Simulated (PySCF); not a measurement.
## How well do the runs reproduce experiment for C3H4O?

**Experimental background.**

Abu-samha, Wang, Carroll, Saethre, Boerve, Phys. Chem. Chem. Phys. 2026 (oxygen 1s photoelectron spectroscopy of gaseous alcohols) lists, for the gas: O 1s binding energy of O4 539.008 eV; C 1s binding energy of C3 293.229 eV.

The runs below try to reproduce these values; the comparison stands at the end.

Compound: C₃H₄O.
Atom-mapped SMILES: `[CH:1]#[C:2][CH2:3][OH:4]` (hydrogens: H5 on C1; H6, H7 on C3; H8 on O4)

Cartesian coordinates in Å at the PBE0-D3(BJ)/def2-TZVP level; atoms count from 1:
```xyz
8
C3H4O angstrom
C      1.893   -0.327    0.631
C      0.790   -0.186    0.183
C     -0.539   -0.033   -0.385
O     -1.339    0.753    0.473
H      2.870   -0.452    1.035
H     -0.442    0.429   -1.377
H     -0.971   -1.033   -0.530
H     -2.209    0.830    0.072
```

Runs made with PySCF (gas phase, on this PBE0-D3(BJ)/def2-TZVP geometry; non-relativistic but for the core-level run):

| level | job | basis functions | wall time |
| --- | --- | --- | --- |
| delta-SCF UKS SCAN, pcX-3 on the ionised atom, pcseg-2 elsewhere, spin-free X2C | ΔSCF core ionisation, 4 holes | 230 | 38 s |

Hardware: an Arm Neoverse V1 with one thread (shared host).

Results beside the measurements:

**Core binding energies.** PySCF 2.14.0, delta-SCF UKS SCAN, pcX-3 on the ionised atom, pcseg-2 elsewhere, spin-free X2C.

| level and atom | computed (eV) | measured (eV) | computed − measured (eV) |
| --- | --- | --- | --- |
| O 1s, O4 | 539.02 | 539.008 | +0.01 |
| C 1s, C3 | 293.20 | 293.229 | -0.03 |

Sources, in the order of the opening: Abu-samha, Wang, Carroll, Saethre, Boerve, Phys. Chem. Chem. Phys. 2026 (oxygen 1s photoelectron spectroscopy of gaseous alcohols). Against the first value of each row the mean signed difference is -0.01 eV and the largest in size -0.03 eV. The computed values are vertical, without vibrational structure; measured positions hang on the energy calibration. 

The geometry is computed, not the measured one. Where a level misses, the cause wasn't examined.
